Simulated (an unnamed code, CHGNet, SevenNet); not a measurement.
**How well does each level of theory give the volume per atom of 1T (CdI2-type) PdTe₂?**

Reference value: 24.14 Å³/atom (measured, temperature not stated, not corrected to a static lattice, from a published cell, temperature and pressure not stated; as tabulated in Pelayo et al. (2023), arXiv:2312.15371).

| level (code) | value (Å³/atom) |
|---|---|
| CHGNet 0.3.0 (CHGNet) | [?] |
| SevenNet-0 (SevenNet) | [?] |
| SevenNet-l3i5 (SevenNet) | 25.29 |
| LDA (unnamed code) | 23.37 |
| PBE (unnamed code) | 25.31 |
| PBEsol (unnamed code) | 23.89 |
| PBE-D3(BJ) (unnamed code) | 23.86 |
| PBE-D4 (unnamed code) | [?] |
| rVV10 (unnamed code) | 26.12 |

Some entries are withheld; supply them.


- CHGNet 0.3.0 (CHGNet), value (Å³/atom): 25.47
- SevenNet-0 (SevenNet), value (Å³/atom): 25.64
- PBE-D4 (unnamed code), value (Å³/atom): 23.98

Differences against the reference: CHGNet 0.3.0 +5.5 %, SevenNet-0 +6.2 %, SevenNet-l3i5 +4.8 %, LDA -3.2 %, PBE +4.8 %, PBEsol -1.0 %, PBE-D3(BJ) -1.2 %, PBE-D4 -0.7 %, rVV10 +8.2 %.

The reference's temperature isn't stated, so close values are not ranked against it. Off by more than 3.8 % (a bound picked here): CHGNet 0.3.0 (+5.5 %), SevenNet-0 (+6.2 %), SevenNet-l3i5 (+4.8 %), PBE (+4.8 %), rVV10 (+8.2 %).

The reference has no zero-point or thermal correction, while the calculations are for a static lattice, so the differences are not the levels' errors alone. A static lattice is as a rule a little smaller than the measured one.  LDA, PBE, PBEsol: the cell comes from a level without a dispersion term, which matters for the spacing of layers, chains or molecules. Cutoffs and k meshes differ between the levels. The unnamed code's density-functional and Hartree–Fock values are scalar-relativistic unless marked +SOC, with PAW data made under PBE.

Machine-learned potentials (CHGNet 0.3.0, SevenNet-0, SevenNet-l3i5) are trained on DFT data, which may include these solids.

Differences are worked out from the printed values.
